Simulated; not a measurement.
System: zinc-blende CuBr. Method: r²SCAN0 (PAW).

Numerical settings: plane-wave cutoff 520 eV, 8×8×8 k mesh, Fermi–Dirac smearing 0.01 eV, no spin polarisation, scalar-relativistic PAW data made under PBE.

Energies at three volumes about the minimum:

| V (Å³/atom) | E − E_lowest (meV/atom) |
|---|---|
| 22.478 | 2.02 |
| 22.902 | 0.00 |
| 23.631 | 1.76 |

Problem. Fit a parabola by hand: where is the minimum, what lattice constant follows, and what is the bulk modulus?

Solution. Slopes: (0.00 − 2.02)/(22.902 − 22.478) = -4.764 and (1.76 − 0.00)/(23.631 − 22.902) = 2.414 meV/Å³. Curvature E″ = 2 × (2.414 − (-4.764))/(23.631 − 22.478) = 12.451 meV/Å⁶. From the middle of the first interval, the slope vanishes at V0 = 22.6900 − (-4.764)/12.451 = 23.073 Å³/atom. B = V0 E″ = 23.073 × 12.451 meV/Å³ × 0.1602 GPa per meV/Å³ = 46.0 GPa. With 8 atoms in the cube, a = (8 × 23.073)^(1/3) = 5.694 Å. The full Birch–Murnaghan fit to all volumes gives V0 = 23.058 Å³/atom and B0 = 45.3 GPa.

Measured, for comparison: bulk modulus 36.6 GPa (temperature not stated, no zero-point or thermal correction; as tabulated in Gopakumar et al. (2017), arXiv:1612.07068); lattice constant a 5.676 Å (low temperature, extrapolated to low temperature; as tabulated in arXiv:1206.3780). Computed (rounded) less measured: bulk modulus +24 %.
